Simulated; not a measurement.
# BSiH₃ (triplet): PBE, r2SCAN, PBE0, B3LYP, wB97M-V, B2PLYP over vertical spin and charge gaps, cc-pVTZ, part 2 of 3

Gaussian basis; cc-pVTZ, all electrons in the functionals, frozen cores in the correlation of double hybrids and RPA.

### 17 B3LYP, charge 0, triplet

Input file in.yaml:

```yaml
crystal:
  periodic: [false, false, false]
  atoms:
    - {symbol: Si, position_ang: [0.000000, 0.028764, 0.511008]}
    - {symbol: B, position_ang: [0.000000, -0.129527, -1.361590]}
    - {symbol: H, position_ang: [0.000000, 1.263163, 1.346633]}
    - {symbol: H, position_ang: [0.000000, -1.163262, 1.392206]}
    - {symbol: H, position_ang: [0.000000, 0.487893, -2.373513]}
basis:
  gaussian: {orbitals: cc-pVTZ}
magnetization: {spin_polarized: true, initial_magnetization: 2}
hamiltonian: {xc: {name: B3LYP}}
```

Started as:

```
dft run in.yaml --threads 2 --pin off --events-out ev --progress --plain --max-ram 16896MiB --backend cuda --devices 0, --max-vram 18GiB
```

What it wrote, cut to the lines that bear on the results:

```text
Functional definition: B3LYP
  name "B3LYP"
  cite "Stephens, Devlin, Chabalowski & Frisch, J. Phys. Chem. 98, 11623 (1994) doi:10.1021/j100096a001"
  cite "Becke, Phys. Rev. A 38, 3098 (1988) doi:10.1103/PhysRevA.38.3098"
  cite "Lee, Yang & Parr, Phys. Rev. B 37, 785 (1988) doi:10.1103/PhysRevB.37.785"
  cite "Vosko, Wilk & Nusair, Can. J. Phys. 58, 1200 (1980) doi:10.1139/p80-159"
[...]
676 factors; their error is unknown
[...]
mean field -8600.08967215 eV, -316.0474661014 hartree, gradient 2.9e-5 eV, S^2 2.004368; 0 other end points of the search recorded, 0 dependent functions left out
reference -8600.08989148 eV, -316.0474741615 hartree; 12, 10 occupied and 94, 96 virtual orbitals, 676 factors
Total energy: -8600.08989148 eV, -316.0474741615 hartree
```

Wall time 1.6 s (1 × H100 (card shared with other runs) with 2 threads of AMD EPYC 7R13, shared host); peak host memory 0.77 GiB.

From the report: ⟨S²⟩ of the determinant 2.004 (pure triplet: 2.00).

### 18 B3LYP, charge 0, singlet

in.yaml, as its differences from that of step 17:

```diff
@@ -10,3 +10,3 @@
   gaussian: {orbitals: cc-pVTZ}
-magnetization: {spin_polarized: true, initial_magnetization: 2}
+magnetization: {spin_polarized: true, initial_magnetization: 0}
 hamiltonian: {xc: {name: B3LYP}}
```

Started as:

```
dft run in.yaml --threads 1 --pin off --events-out ev --progress --plain --max-ram 2816MiB --backend cpu
```

What it wrote, cut to the lines that bear on the results:

```text
Functional definition: B3LYP
  name "B3LYP"
  cite "Stephens, Devlin, Chabalowski & Frisch, J. Phys. Chem. 98, 11623 (1994) doi:10.1021/j100096a001"
  cite "Becke, Phys. Rev. A 38, 3098 (1988) doi:10.1103/PhysRevA.38.3098"
  cite "Lee, Yang & Parr, Phys. Rev. B 37, 785 (1988) doi:10.1103/PhysRevB.37.785"
  cite "Vosko, Wilk & Nusair, Can. J. Phys. 58, 1200 (1980) doi:10.1139/p80-159"
[...]
676 factors; their error is unknown
[...]
mean field -8600.19819631 eV, -316.0514542906 hartree, gradient 7.8e-6 eV, S^2 0.433705; 6 other end points of the search recorded, 0 dependent functions left out
reference -8600.19841886 eV, -316.0514624692 hartree; 11, 11 occupied and 95, 95 virtual orbitals, 676 factors
Total energy: -8600.19841886 eV, -316.0514624692 hartree
```

Run time: 4.8 s. Hardware: 1 thread of AMD EPYC 7R13, shared host.

From the report: ⟨S²⟩ of the determinant 0.434 (pure singlet: 0.00).

From charge 0, triplet: -0.109 eV.

### 19 B3LYP, charge 0, quintet

in.yaml, as its differences from that of step 18:

```diff
@@ -10,3 +10,3 @@
   gaussian: {orbitals: cc-pVTZ}
-magnetization: {spin_polarized: true, initial_magnetization: 0}
+magnetization: {spin_polarized: true, initial_magnetization: 4}
 hamiltonian: {xc: {name: B3LYP}}
```

Started as:

```
dft run in.yaml --threads 2 --pin off --events-out ev --progress --plain --max-ram 16896MiB --backend cuda --devices 0, --max-vram 18GiB
```

What it wrote, cut to the lines that bear on the results:

```text
Functional definition: B3LYP
  name "B3LYP"
  cite "Stephens, Devlin, Chabalowski & Frisch, J. Phys. Chem. 98, 11623 (1994) doi:10.1021/j100096a001"
  cite "Becke, Phys. Rev. A 38, 3098 (1988) doi:10.1103/PhysRevA.38.3098"
  cite "Lee, Yang & Parr, Phys. Rev. B 37, 785 (1988) doi:10.1103/PhysRevB.37.785"
  cite "Vosko, Wilk & Nusair, Can. J. Phys. 58, 1200 (1980) doi:10.1139/p80-159"
[...]
676 factors; their error is unknown
[...]
mean field -8594.20525393 eV, -315.8312177205 hartree, gradient 1.6e-5 eV, S^2 6.004656; 2 other end points of the search recorded, 0 dependent functions left out
reference -8594.20548339 eV, -315.8312261528 hartree; 13, 9 occupied and 93, 97 virtual orbitals, 676 factors
Total energy: -8594.20548339 eV, -315.8312261528 hartree
```

Run time: 3.6 s. Hardware: 1 × H100 (card shared with other runs) with 2 threads of AMD EPYC 7R13, shared host; peak host memory 0.77 GiB.

From the report: ⟨S²⟩ of the determinant 6.005 (pure quintet: 6.00).

From charge 0, triplet: +5.884 eV.

### 20 B3LYP, charge 1, doublet

in.yaml, as its differences from that of step 19:

```diff
@@ -10,3 +10,4 @@
   gaussian: {orbitals: cc-pVTZ}
-magnetization: {spin_polarized: true, initial_magnetization: 4}
+total_charge: 1
+magnetization: {spin_polarized: true, initial_magnetization: 1}
 hamiltonian: {xc: {name: B3LYP}}
```

Launched as before.

What it wrote, cut to the lines that bear on the results:

```text
Functional definition: B3LYP
  name "B3LYP"
  cite "Stephens, Devlin, Chabalowski & Frisch, J. Phys. Chem. 98, 11623 (1994) doi:10.1021/j100096a001"
  cite "Becke, Phys. Rev. A 38, 3098 (1988) doi:10.1103/PhysRevA.38.3098"
  cite "Lee, Yang & Parr, Phys. Rev. B 37, 785 (1988) doi:10.1103/PhysRevB.37.785"
  cite "Vosko, Wilk & Nusair, Can. J. Phys. 58, 1200 (1980) doi:10.1139/p80-159"
[...]
676 factors; their error is unknown
[...]
mean field -8592.18217891 eV, -315.7568710847 hartree, gradient 2.8e-5 eV, S^2 0.753135; 1 other end points of the search recorded, 0 dependent functions left out
reference -8592.18240699 eV, -315.7568794663 hartree; 11, 10 occupied and 95, 96 virtual orbitals, 676 factors
Total energy: -8592.18240699 eV, -315.7568794663 hartree
```

Run time: 3.5 s. Hardware: 1 × H100 (card shared with other runs) with 2 threads of AMD EPYC 7R13, shared host; peak host memory 0.77 GiB.

From the report: ⟨S²⟩ of the determinant 0.753 (pure doublet: 0.75).

From charge 0, triplet: +7.907 eV.

### 21 B3LYP, charge 1, quartet

in.yaml, as its differences from that of step 20:

```diff
@@ -11,3 +11,3 @@
 total_charge: 1
-magnetization: {spin_polarized: true, initial_magnetization: 1}
+magnetization: {spin_polarized: true, initial_magnetization: 3}
 hamiltonian: {xc: {name: B3LYP}}
```

The command is unchanged.

What it wrote, cut to the lines that bear on the results:

```text
Functional definition: B3LYP
  name "B3LYP"
  cite "Stephens, Devlin, Chabalowski & Frisch, J. Phys. Chem. 98, 11623 (1994) doi:10.1021/j100096a001"
  cite "Becke, Phys. Rev. A 38, 3098 (1988) doi:10.1103/PhysRevA.38.3098"
  cite "Lee, Yang & Parr, Phys. Rev. B 37, 785 (1988) doi:10.1103/PhysRevB.37.785"
  cite "Vosko, Wilk & Nusair, Can. J. Phys. 58, 1200 (1980) doi:10.1139/p80-159"
[...]
676 factors; their error is unknown
[...]
mean field -8588.29454537 eV, -315.6140031873 hartree, gradient 6.2e-6 eV, S^2 3.753853; 2 other end points of the search recorded, 0 dependent functions left out
reference -8588.29476898 eV, -315.6140114047 hartree; 12, 9 occupied and 94, 97 virtual orbitals, 676 factors
Total energy: -8588.29476898 eV, -315.6140114047 hartree
```

It took 3.7 s on 1 × H100 (card shared with other runs) with 2 threads of AMD EPYC 7R13, shared host; peak host memory 0.77 GiB.

From the report: ⟨S²⟩ of the determinant 3.754 (pure quartet: 3.75).

From charge 0, triplet: +11.795 eV.

### 22 wB97M-V, charge 0, triplet

in.yaml, as its differences from that of step 21:

```diff
@@ -10,4 +10,4 @@
   gaussian: {orbitals: cc-pVTZ}
-total_charge: 1
-magnetization: {spin_polarized: true, initial_magnetization: 3}
-hamiltonian: {xc: {name: B3LYP}}
+magnetization: {spin_polarized: true, initial_magnetization: 2}
+hamiltonian: {xc: {name: wB97M-V}}
+output: {orbitals: {seedname: orbitals}}
```

The command is unchanged.

What it wrote, cut to the lines that bear on the results:

```text
Functional definition: wB97M-V
  name "wB97M-V"
  cite "Mardirossian & Head-Gordon, J. Chem. Phys. 144, 214110 (2016) doi:10.1063/1.4952647"
  cite "Becke, J. Chem. Phys. 107, 8554 (1997) doi:10.1063/1.475007"
  cite "Vydrov & Van Voorhis, J. Chem. Phys. 133, 244103 (2010) doi:10.1063/1.3521275"
  # Of w^i u^j: cxij and so on, Table III.
[...]
  gx(w, u) = 1 - cx + cx01*u + cx10*w
[...]
      + integral(e_c_pw_mod_opposite_spin*gos(b97_w_opposite, b97_u_opposite)) + vv10(b, c)
676 factors; their error is unknown
154 factors; integrals over basis functions are off by at most 2.1e-5 eV
[...]
mean field -8597.96928372 eV, -315.9695432637 hartree, gradient 8.0e-5 eV, S^2 2.002867; 0 other end points of the search recorded, 0 dependent functions left out
reference -8597.96932401 eV, -315.9695447444 hartree; 12, 10 occupied and 94, 96 virtual orbitals, 676 factors
Total energy: -8597.96932401 eV, -315.9695447444 hartree
```

Wall time 2.7 s (1 × H100 (card shared with other runs) with 2 threads of AMD EPYC 7R13, shared host); peak host memory 0.83 GiB.

From the report: ⟨S²⟩ of the determinant 2.003 (pure triplet: 2.00).

### 23 wB97M-V, charge 0, singlet

in.yaml, as its differences from that of step 22:

```diff
@@ -10,3 +10,3 @@
   gaussian: {orbitals: cc-pVTZ}
-magnetization: {spin_polarized: true, initial_magnetization: 2}
+magnetization: {spin_polarized: true, initial_magnetization: 0}
 hamiltonian: {xc: {name: wB97M-V}}
```

Started as:

```
dft run in.yaml --threads 1 --pin off --events-out ev --progress --plain --max-ram 2816MiB --backend cpu
```

What it wrote, cut to the lines that bear on the results:

```text
Functional definition: wB97M-V
  name "wB97M-V"
  cite "Mardirossian & Head-Gordon, J. Chem. Phys. 144, 214110 (2016) doi:10.1063/1.4952647"
  cite "Becke, J. Chem. Phys. 107, 8554 (1997) doi:10.1063/1.475007"
  cite "Vydrov & Van Voorhis, J. Chem. Phys. 133, 244103 (2010) doi:10.1063/1.3521275"
  # Of w^i u^j: cxij and so on, Table III.
[...]
  gx(w, u) = 1 - cx + cx01*u + cx10*w
[...]
      + integral(e_c_pw_mod_opposite_spin*gos(b97_w_opposite, b97_u_opposite)) + vv10(b, c)
676 factors; their error is unknown
154 factors; integrals over basis functions are off by at most 2.1e-5 eV
[...]
mean field -8598.07304979 eV, -315.9733565965 hartree, gradient 1.3e-6 eV, S^2 0.000000; 3 other end points of the search recorded, 0 dependent functions left out
reference -8598.07309081 eV, -315.9733581040 hartree; 11, 11 occupied and 95, 95 virtual orbitals, 676 factors
Total energy: -8598.07309081 eV, -315.9733581040 hartree
```

Wall time 16 s (1 thread of AMD EPYC 7R13, shared host); peak memory 0.32 GiB.

From the report: ⟨S²⟩ of the determinant 0.000 (pure singlet: 0.00).

From charge 0, triplet: -0.104 eV.

### 24 wB97M-V, charge 0, quintet

in.yaml, as its differences from that of step 23:

```diff
@@ -10,3 +10,3 @@
   gaussian: {orbitals: cc-pVTZ}
-magnetization: {spin_polarized: true, initial_magnetization: 0}
+magnetization: {spin_polarized: true, initial_magnetization: 4}
 hamiltonian: {xc: {name: wB97M-V}}
```

Started as:

```
dft run in.yaml --threads 2 --pin off --events-out ev --progress --plain --max-ram 16896MiB --backend cuda --devices 0, --max-vram 18GiB
```

What it wrote, cut to the lines that bear on the results:

```text
Functional definition: wB97M-V
  name "wB97M-V"
  cite "Mardirossian & Head-Gordon, J. Chem. Phys. 144, 214110 (2016) doi:10.1063/1.4952647"
  cite "Becke, J. Chem. Phys. 107, 8554 (1997) doi:10.1063/1.475007"
  cite "Vydrov & Van Voorhis, J. Chem. Phys. 133, 244103 (2010) doi:10.1063/1.3521275"
  # Of w^i u^j: cxij and so on, Table III.
[...]
  gx(w, u) = 1 - cx + cx01*u + cx10*w
[...]
      + integral(e_c_pw_mod_opposite_spin*gos(b97_w_opposite, b97_u_opposite)) + vv10(b, c)
676 factors; their error is unknown
154 factors; integrals over basis functions are off by at most 2.1e-5 eV
[...]
mean field -8591.96789236 eV, -315.7489961994 hartree, gradient 2.6e-5 eV, S^2 6.002152; 2 other end points of the search recorded, 0 dependent functions left out
reference -8591.96793174 eV, -315.7489976465 hartree; 13, 9 occupied and 93, 97 virtual orbitals, 676 factors
Total energy: -8591.96793174 eV, -315.7489976465 hartree
```

Wall time 5 s (1 × H100 (card shared with other runs) with 2 threads of AMD EPYC 7R13, shared host); peak host memory 0.83 GiB.

From the report: ⟨S²⟩ of the determinant 6.002 (pure quintet: 6.00).

From charge 0, triplet: +6.001 eV.

### 25 wB97M-V, charge 1, doublet

in.yaml, as its differences from that of step 24:

```diff
@@ -10,3 +10,4 @@
   gaussian: {orbitals: cc-pVTZ}
-magnetization: {spin_polarized: true, initial_magnetization: 4}
+total_charge: 1
+magnetization: {spin_polarized: true, initial_magnetization: 1}
 hamiltonian: {xc: {name: wB97M-V}}
```

Launched as before.

What it wrote, cut to the lines that bear on the results:

```text
Functional definition: wB97M-V
  name "wB97M-V"
  cite "Mardirossian & Head-Gordon, J. Chem. Phys. 144, 214110 (2016) doi:10.1063/1.4952647"
  cite "Becke, J. Chem. Phys. 107, 8554 (1997) doi:10.1063/1.475007"
  cite "Vydrov & Van Voorhis, J. Chem. Phys. 133, 244103 (2010) doi:10.1063/1.3521275"
  # Of w^i u^j: cxij and so on, Table III.
[...]
  gx(w, u) = 1 - cx + cx01*u + cx10*w
[...]
      + integral(e_c_pw_mod_opposite_spin*gos(b97_w_opposite, b97_u_opposite)) + vv10(b, c)
676 factors; their error is unknown
154 factors; integrals over basis functions are off by at most 2.1e-5 eV
[...]
mean field -8590.17727253 eV, -315.6831921342 hartree, gradient 1.9e-5 eV, S^2 0.751967; 1 other end points of the search recorded, 0 dependent functions left out
reference -8590.17731441 eV, -315.6831936733 hartree; 11, 10 occupied and 95, 96 virtual orbitals, 676 factors
Total energy: -8590.17731441 eV, -315.6831936733 hartree
```

Run time: 7.5 s. Hardware: 1 × H100 (card shared with other runs) with 2 threads of AMD EPYC 7R13, shared host; peak host memory 0.83 GiB.

From the report: ⟨S²⟩ of the determinant 0.752 (pure doublet: 0.75).

From charge 0, triplet: +7.792 eV.

### 26 wB97M-V, charge 1, quartet

in.yaml, as its differences from that of step 25:

```diff
@@ -11,3 +11,3 @@
 total_charge: 1
-magnetization: {spin_polarized: true, initial_magnetization: 1}
+magnetization: {spin_polarized: true, initial_magnetization: 3}
 hamiltonian: {xc: {name: wB97M-V}}
```

Same command.

What it wrote, cut to the lines that bear on the results:

```text
Functional definition: wB97M-V
  name "wB97M-V"
  cite "Mardirossian & Head-Gordon, J. Chem. Phys. 144, 214110 (2016) doi:10.1063/1.4952647"
  cite "Becke, J. Chem. Phys. 107, 8554 (1997) doi:10.1063/1.475007"
  cite "Vydrov & Van Voorhis, J. Chem. Phys. 133, 244103 (2010) doi:10.1063/1.3521275"
  # Of w^i u^j: cxij and so on, Table III.
[...]
  gx(w, u) = 1 - cx + cx01*u + cx10*w
[...]
      + integral(e_c_pw_mod_opposite_spin*gos(b97_w_opposite, b97_u_opposite)) + vv10(b, c)
676 factors; their error is unknown
154 factors; integrals over basis functions are off by at most 2.1e-5 eV
[...]
mean field -8586.11606561 eV, -315.5339455328 hartree, gradient 4.3e-5 eV, S^2 3.752366; 2 other end points of the search recorded, 0 dependent functions left out
reference -8586.11610632 eV, -315.5339470287 hartree; 12, 9 occupied and 94, 97 virtual orbitals, 676 factors
Total energy: -8586.11610632 eV, -315.5339470287 hartree
```

It took 8 s on 1 × H100 (card shared with other runs) with 2 threads of AMD EPYC 7R13, shared host; peak host memory 0.83 GiB.

From the report: ⟨S²⟩ of the determinant 3.752 (pure quartet: 3.75).

From charge 0, triplet: +11.853 eV.

### 27 B2PLYP, charge 0, triplet

in.yaml, as its differences from that of step 26:

```diff
@@ -10,5 +10,4 @@
   gaussian: {orbitals: cc-pVTZ}
-total_charge: 1
-magnetization: {spin_polarized: true, initial_magnetization: 3}
-hamiltonian: {xc: {name: wB97M-V}}
-output: {orbitals: {seedname: orbitals}}
+magnetization: {spin_polarized: true, initial_magnetization: 2}
+hamiltonian: {xc: {name: B2PLYP}}
+correlation: {electrons: outside_noble_gas}
```

The command is unchanged.

What it wrote, cut to the lines that bear on the results:

```text
Functional definition: B2PLYP
  name "B2PLYP"
  cite "Grimme, J. Chem. Phys. 124, 034108 (2006) doi:10.1063/1.2148954"
  cite "Becke, Phys. Rev. A 38, 3098 (1988) doi:10.1103/PhysRevA.38.3098"
  cite "Lee, Yang & Parr, Phys. Rev. B 37, 785 (1988) doi:10.1103/PhysRevB.37.785"
[...]
604 factors; integrals over basis functions are off by at most 1.4e-3 eV
[...]
mean field -8593.40205559 eV, -315.8017007259 hartree, gradient 9.6e-6 eV, S^2 2.007242; 0 other end points of the search recorded, 0 dependent functions left out
6 core orbitals not correlated: weight in the atoms' cores, before any rotation towards them, 1.000 or more for the frozen orbitals, at most 0.000 for the correlated occupied ones
reference -8593.40219484 eV, -315.8017058433 hartree; 6, 4 occupied and 94, 96 virtual orbitals, 604 factors
second order -6.32343627 eV of doubles, -0.00000000 eV of singles
Total energy: -8595.10952264 eV, -315.8644489825 hartree
```

Run time: 1.8 s. Hardware: 1 × H100 (card shared with other runs) with 2 threads of AMD EPYC 7R13, shared host; peak host memory 0.76 GiB.

From the report: ⟨S²⟩ of the determinant 2.007 (pure triplet: 2.00).

### 28 B2PLYP, charge 0, singlet

in.yaml, as its differences from that of step 27:

```diff
@@ -10,3 +10,3 @@
   gaussian: {orbitals: cc-pVTZ}
-magnetization: {spin_polarized: true, initial_magnetization: 2}
+magnetization: {spin_polarized: true, initial_magnetization: 0}
 hamiltonian: {xc: {name: B2PLYP}}
```

Started as:

```
dft run in.yaml --threads 1 --pin off --events-out ev --progress --plain --max-ram 2816MiB --backend cpu
```

What it wrote, cut to the lines that bear on the results:

```text
Functional definition: B2PLYP
  name "B2PLYP"
  cite "Grimme, J. Chem. Phys. 124, 034108 (2006) doi:10.1063/1.2148954"
  cite "Becke, Phys. Rev. A 38, 3098 (1988) doi:10.1103/PhysRevA.38.3098"
  cite "Lee, Yang & Parr, Phys. Rev. B 37, 785 (1988) doi:10.1103/PhysRevB.37.785"
[...]
604 factors; integrals over basis functions are off by at most 1.4e-3 eV
[...]
mean field -8593.30108102 eV, -315.7979899787 hartree, gradient 1.3e-7 eV, S^2 0.593178; 9 other end points of the search recorded, 0 dependent functions left out
6 core orbitals not correlated: weight in the atoms' cores, before any rotation towards them, 1.000 or more for the frozen orbitals, at most 0.000 for the correlated occupied ones
reference -8593.30122237 eV, -315.7979951734 hartree; 5, 5 occupied and 95, 95 virtual orbitals, 604 factors
second order -6.93207438 eV of doubles, -0.00000000 eV of singles
Total energy: -8595.17288245 eV, -315.8667774128 hartree
```

It took 24 s on 1 thread of AMD EPYC 7R13, shared host.

From the report: ⟨S²⟩ of the determinant 0.593 (pure singlet: 0.00). The determinant is far from a pure spin state, so its energy mixes those of several spin states (harmless only where they are near-degenerate, as at dissociation).

From charge 0, triplet: -0.063 eV.

### 29 B2PLYP, charge 0, quintet

in.yaml, as its differences from that of step 28:

```diff
@@ -10,3 +10,3 @@
   gaussian: {orbitals: cc-pVTZ}
-magnetization: {spin_polarized: true, initial_magnetization: 0}
+magnetization: {spin_polarized: true, initial_magnetization: 4}
 hamiltonian: {xc: {name: B2PLYP}}
```

Started as:

```
dft run in.yaml --threads 2 --pin off --events-out ev --progress --plain --max-ram 16896MiB --backend cuda --devices 0, --max-vram 18GiB
```

What it wrote, cut to the lines that bear on the results:

```text
Functional definition: B2PLYP
  name "B2PLYP"
  cite "Grimme, J. Chem. Phys. 124, 034108 (2006) doi:10.1063/1.2148954"
  cite "Becke, Phys. Rev. A 38, 3098 (1988) doi:10.1103/PhysRevA.38.3098"
  cite "Lee, Yang & Parr, Phys. Rev. B 37, 785 (1988) doi:10.1103/PhysRevB.37.785"
[...]
604 factors; integrals over basis functions are off by at most 1.4e-3 eV
[...]
mean field -8587.48517482 eV, -315.5842593683 hartree, gradient 7.9e-6 eV, S^2 6.006819; 0 other end points of the search recorded, 0 dependent functions left out
6 core orbitals not correlated: weight in the atoms' cores, before any rotation towards them, 1.000 or more for the frozen orbitals, at most 0.000 for the correlated occupied ones
reference -8587.48531967 eV, -315.5842646914 hartree; 7, 3 occupied and 93, 97 virtual orbitals, 604 factors
second order -6.08639448 eV of doubles, -0.00000000 eV of singles
Total energy: -8589.12864618 eV, -315.6446558268 hartree
```

It took 3.4 s on 1 × H100 (card shared with other runs) with 2 threads of AMD EPYC 7R13, shared host; peak host memory 0.76 GiB.

From the report: ⟨S²⟩ of the determinant 6.007 (pure quintet: 6.00).

From charge 0, triplet: +5.981 eV.

### 30 B2PLYP, charge 1, doublet

in.yaml, as its differences from that of step 29:

```diff
@@ -10,3 +10,4 @@
   gaussian: {orbitals: cc-pVTZ}
-magnetization: {spin_polarized: true, initial_magnetization: 4}
+total_charge: 1
+magnetization: {spin_polarized: true, initial_magnetization: 1}
 hamiltonian: {xc: {name: B2PLYP}}
```

The command is unchanged.

What it wrote, cut to the lines that bear on the results:

```text
Functional definition: B2PLYP
  name "B2PLYP"
  cite "Grimme, J. Chem. Phys. 124, 034108 (2006) doi:10.1063/1.2148954"
  cite "Becke, Phys. Rev. A 38, 3098 (1988) doi:10.1103/PhysRevA.38.3098"
  cite "Lee, Yang & Parr, Phys. Rev. B 37, 785 (1988) doi:10.1103/PhysRevB.37.785"
[...]
604 factors; integrals over basis functions are off by at most 1.4e-3 eV
[...]
mean field -8585.75993853 eV, -315.5208581038 hartree, gradient 3.4e-6 eV, S^2 0.754601; 2 other end points of the search recorded, 0 dependent functions left out
6 core orbitals not correlated: weight in the atoms' cores, before any rotation towards them, 1.000 or more for the frozen orbitals, at most 0.000 for the correlated occupied ones
reference -8585.76008269 eV, -315.5208634017 hartree; 5, 4 occupied and 95, 96 virtual orbitals, 604 factors
second order -5.70631012 eV of doubles, -0.00000000 eV of singles
Total energy: -8587.30078643 eV, -315.5774832196 hartree
```

Run time: 6.5 s. Hardware: 1 × H100 (card shared with other runs) with 2 threads of AMD EPYC 7R13, shared host; peak host memory 0.77 GiB.

From the report: ⟨S²⟩ of the determinant 0.755 (pure doublet: 0.75).

From charge 0, triplet: +7.809 eV.

(Continued in part 3 of 3.)
